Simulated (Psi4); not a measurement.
**HNC (hydrogen isocyanide) at B3LYP/aug-pcseg-1 (sweep point 2)**

What is the vertical electron affinity of HNC (hydrogen isocyanide) at B3LYP/aug-pcseg-1 (sweep point 2)? 

Program for the calculation: Psi4 1.11.

**What is known from experiment.**

For gaseous hydrogen isocyanide in its ground vibrational state, the rotational constant B of HN¹³C is 43545.6000 ± 0.0047 MHz (one standard deviation), from a fit that combines the J = 1–0 frequency observed in the dark cloud LDN 1512 with laboratory data [1]. Hyperfine structure in the same astronomical transition gives ¹⁴N quadrupole couplings eQq of 272.5 ± 5.1 kHz for HN¹³C, with the other hyperfine parameters held fixed, and 288.2 ± 7.1 kHz for DNC [1]. An earlier laboratory value for HNC, quoted in the same paper, is 264.5 ± 4.6 kHz, which agrees with that for HN¹³C within the uncertainties [1]. Deuteration alters the zero-point averaging, which may explain part of the higher DNC value. The deuterium coupling in DNC is 265.9 ± 8.3 kHz [1].

A weak emission band near 3650 cm⁻¹, recovered by spectral reconstruction after photolysis of methyl cyanoformate at 193 nm, is tentatively assigned to the N–H stretch [2]. Anharmonicity places this fundamental roughly 170 cm⁻¹ below the harmonic wavenumber. The N–C stretch lies at 2027.6 cm⁻¹ in solid argon at 5 K, with a matrix-site variant at 2023.5 cm⁻¹ that weakens on annealing [4]. Circumstellar HNC around V4334 Sgr absorbs at 21.61 µm [3], a position that matches the bending fundamental, near 460 cm⁻¹.

Sources

[1] "Hyperfine structure in the J = 1-0 transitions of DCO+, DNC, and HN13C: astronomical observations and quantum-chemical calculations" (2009, arXiv:0909.0390)
[2] "Predissociation of methyl cyanoformate: The HCN and HNC channels" (2016, arXiv:1606.06230)
[3] "The infrared view of dust and molecules around V4334 Sgr (Sakurai's Object): a 20-year retrospective" (2020, arXiv:2002.00907)
[4] "Cyanides, Isocyanides, and Hydrides of Zn, Cd and Hg from Metal Atom and HCN Reactions: Matrix Infrared Spectra and Electronic Structure Calculations" (2021, doi:10.1002/cphc.202100011)

This is context; the session makes no direct comparison.

## Step 1: Starting point

HNC: 3 atoms, total charge 0, spin state singlet. SMILES: `[C-]#[NH+]`. The coordinates come from a PBE0-D4/def2-TZVP relaxation.

Bond lengths: C1–N2 1.163 Å, N2–H3 0.997 Å. Angles: C1–N2–H3 180.0°.

## Step 2: A single-point energy at B3LYP/aug-pcseg-1 (sweep point 2)

Contents of job.in:

```
memory 1600 MB

molecule mol {
  C     -1.17818755     1.66961083    -0.45644445
  N      0.05935630    -0.08328023     0.02305466
  H      1.11883125    -1.58633060     0.43338979
  units au
  symmetry c1
}

set {
  basis aug-pcseg-1
  puream true
  scf_type pk
  dft_radial_points 99
  dft_spherical_points 590
}

e, wfn = energy("b3lyp", return_wfn=True)
```

Started as:

```
psi4 job.in job.out -n 1
```

job.out:

```text
[...]
  Running in c1 symmetry.
[...]
  Nuclear repulsion =   24.287414512054756
[...]
  Multiplicity = 1
[...]
  Nalpha       = 7
  Nbeta        = 7
[...]
    Number of basis functions: 55
[...]
   @RKS iter   1:   -93.22886203810575   -4.15164e-01   1.07521e-02 ADIIS/DIIS
[...]
   @RKS iter   7:   -93.39212033562504   -1.77545e-08   2.06532e-07 DIIS
[...]
    Orbital Energies [Eh]
    ---------------------
    Doubly Occupied:
       1A    -14.368720     2A    -10.238893     3A     -0.964522
       4A     -0.680111     5A     -0.391736     6A     -0.391736
       7A     -0.329516
[...]
  @RKS Final Energy:   -93.39212033562504
   => Energetics <=
    Nuclear Repulsion Energy =             24.2874145120547560
    One-Electron Energy =                -173.2961025876615508
    Two-Electron Energy =                  65.8036278411322257
    DFT Exchange-Correlation Energy =     -10.1870601011504789
    Empirical Dispersion Energy =           0.0000000000000000
    VV10 Nonlocal Energy =                  0.0000000000000000
    Total Energy =                        -93.3921203356250373
[...]
 Multipole Moments:
 ------------------------------------------------------------------------------------
     Multipole            Electronic (a.u.)      Nuclear  (a.u.)        Total (a.u.)
 ------------------------------------------------------------------------------------
 L = 1.  Multiply by 2.5417464519 to convert [e a0] to [Debye]
 Dipole X            :         -0.1052958            0.8312849            0.7259891
 Dipole Y            :          0.1400325           -1.1052905           -0.9652580
 Dipole Z            :         -0.0000000           -0.0000000           -0.0000000
 Magnitude           :                                                    1.2078010
[...]
```

It took 6 s on 1 thread of Intel Xeon at 2.70GHz, shared host; peak memory 0.49 GiB.

## Step 3: The doublet anion, same level

Contents of input.inp:

```
memory 1600 MB

molecule system {
  -1 2
  C     -1.17818755     1.66961083    -0.45644445
  N      0.05935630    -0.08328023     0.02305466
  H      1.11883125    -1.58633060     0.43338979
  units au
  symmetry c1
}

set reference uks
set puream true
set scf_type pk
set dft_radial_points 99
set dft_spherical_points 590
set maxiter 100

result, w = energy("b3lyp/aug-pcseg-1", return_wfn=True)
print_variables()
```

Started as:

```
psi4 -n 1 input.inp input.out
```

input.out:

```text
[...]
  Running in c1 symmetry.
[...]
  Nuclear repulsion =   24.287414512054756
[...]
  Multiplicity = 2
[...]
  Nalpha       = 8
  Nbeta        = 7
[...]
    Number of basis functions: 55
[...]
   @UKS iter   1:   -92.87986594408079   -6.61682e-02   1.53104e-02 DIIS/ADIIS
[...]
   @UKS iter  11:   -93.37875165435442   -1.98198e-08   3.49719e-07 DIIS
[...]
   @S^2 Observed:                7.500365452E-01
[...]
    Orbital Energies [Eh]
    ---------------------
    Alpha Occupied:
       1A    -14.227933     2A    -10.099624     3A     -0.823525
       4A     -0.531154     5A     -0.252183     6A     -0.252182
       7A     -0.202022     8A      0.057848
    Alpha Virtual:
       9A      0.121245    10A      0.121245    11A      0.137000
      12A      0.157725    13A      0.157725    14A      0.163429
      15A      0.186144    16A      0.219587    17A      0.219587
      18A      0.294255    19A      0.340996    20A      0.340997
      21A      0.342325    22A      0.348217    23A      0.348217
      24A      0.375705    25A      0.438099    26A      0.468270
[...]
  @UKS Final Energy:   -93.37875165435442
   => Energetics <=
    Nuclear Repulsion Energy =             24.2874145120547560
    One-Electron Energy =                -175.2364005600441885
    Two-Electron Energy =                  67.8282473670315937
    DFT Exchange-Correlation Energy =     -10.2580129733965908
    Empirical Dispersion Energy =           0.0000000000000000
    VV10 Nonlocal Energy =                  0.0000000000000000
    Total Energy =                        -93.3787516543544172
[...]
 Multipole Moments:
 ------------------------------------------------------------------------------------
     Multipole            Electronic (a.u.)      Nuclear  (a.u.)        Total (a.u.)
 ------------------------------------------------------------------------------------
 L = 1.  Multiply by 2.5417464519 to convert [e a0] to [Debye]
 Dipole X            :         -3.0834676            0.8312849           -2.2521826
 Dipole Y            :          4.1013248           -1.1052905            2.9960343
 Dipole Z            :          0.0000000           -0.0000000            0.0000000
 Magnitude           :                                                    3.7481393
[...]
```

It took 14 s on 1 thread of Intel Xeon at 2.70GHz, shared host; peak memory 0.49 GiB.

## Step 4: What came out

Level: B3LYP/aug-pcseg-1 (sweep point 2).

| quantity | value |
| --- | --- |
| singlet HNC: total energy | -93.39212 Eh |
| singlet HNC: dipole moment | 3.07 D |
| singlet HNC: HOMO energy | -8.97 eV |
| singlet HNC: LUMO energy | -0.47 eV |
| singlet HNC: HOMO–LUMO gap | 8.49 eV |
| doublet anion: total energy | -93.37875 Eh |
| doublet anion: HOMO energy (highest over α and β) | 1.57 eV |
| doublet anion: LUMO energy (lowest over α and β) | 2.91 eV |
| doublet anion: ⟨S²⟩ | 0.750 |
| vertical electron affinity (to the doublet anion) | -0.364 eV |

**Reading.** The anion lies 0.36 eV (35.1 kJ/mol) above the neutral: the electron isn't bound at this level, and such a value depends on the basis. The HOMO (doublet anion) lies at positive energy, 1.57 eV; only total energies tell whether the electron is bound.
